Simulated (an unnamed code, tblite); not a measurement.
# How well does each level of theory give the band gap of chalcopyrite ZnSiP2?

Reference value: 2.1 eV (measured, temperature not stated, no zero-point or thermal correction, single crystal, optical, sources range from 2.07 to 2.30; as tabulated in Martinez et al. (2015), arXiv:1506.05371).

```csv
level (code),value (eV),cell (Å³/atom),difference (eV)
IPEA1-xTB (tblite),2.97,19.33,+0.87
LDA (unnamed code),1.13 (direct),19.01,-0.97
PBE (unnamed code),1.36 (direct),19.34,-0.74
PBE-D4 (unnamed code),1.28 (direct),18.68,-0.82
r²SCAN (unnamed code),1.56 (direct),18.92,-0.54
r²SCAN+rVV10 (unnamed code),1.49 (direct),18.77,-0.61
```

Leaving aside IPEA1-xTB, which can be fitted to such values or carry a doubt: Of these levels r²SCAN (-0.54 eV) comes nearest. Farthest off: LDA (-0.97 eV). Every level misses the reference by more than 0.5 eV. All 5 levels lie below the reference.

Density-functional values are differences of (generalised) Kohn–Sham levels of a static lattice; semilocal ones lie below quasiparticle gaps as a rule. Measured values hold zero-point and thermal shifts unless a correction is named.  IPEA1-xTB: the gap is read on the k mesh or supercell of the run alone and can be too large. IPEA1-xTB: this parameter set was refitted to ionisation energies, not structures. Values are at the level's own equilibrium cell; LDA at the measured cell (atoms relaxed with PBEsol). Cutoffs differ between the levels. The unnamed code's density-functional and Hartree–Fock values are scalar-relativistic unless marked +SOC, with PAW data made under PBE.

Differences are worked out from the printed values.

The unnamed code is a quantum-chemistry and plane-wave program.
